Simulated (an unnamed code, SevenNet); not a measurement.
# Volume per atom of naphthalene C10H8: levels of theory against measurement

Reference value: 9.47 Å³/atom (measured, 10 K, no zero-point or thermal correction, unit-cell volume / atoms in the cell; as tabulated in Loboda et al. (2018), arXiv:1809.09959).

### Question
Which of these levels comes closest to the reference?
(A) r²SCAN (unnamed code)
(B) SevenNet-0 (SevenNet)
(C) PBE (unnamed code)
(D) PBE0-D4 (unnamed code)

### Answer
D, PBE0-D4 (unnamed code)

| level (code) | value (Å³/atom) | difference (%) |
|---|---|---|
| SevenNet-0 (SevenNet) | 15.47 | +63 |
| PBE (unnamed code) | 13.03 | +38 |
| r²SCAN (unnamed code) | 9.98 | +5.4 |
| PBE0-D4 (unnamed code) | 9.30 | -1.8 |

Nearest is PBE0-D4 (-1.8 %), followed by r²SCAN (+5.4 %). SevenNet-0 (+63 %) misses by most. Of these only PBE0-D4 lands within 4 %. PBE's large miss (+38 %) is what its lack of dispersion leads one to expect: little else holds the molecules of this crystal together.

The measured value isn't corrected to a static lattice, so vibrations enter the comparison. A static lattice is as a rule a little smaller than the measured one.  SevenNet-0: the cell moved over 20 % in volume from its start. PBE, r²SCAN: the cell comes from a level without a dispersion term, which matters for the spacing of layers, chains or molecules. K meshes differ between the levels. The unnamed code's density-functional and Hartree–Fock values are scalar-relativistic unless marked +SOC, with PAW data made under PBE.

SevenNet-0 is a machine-learned potential trained on PBE and PBE+U data (MPtrj, mostly inorganic crystals), which lack a dispersion term, so a molecular crystal such as this lies outside what it was made for.

Differences are worked out from the printed values.
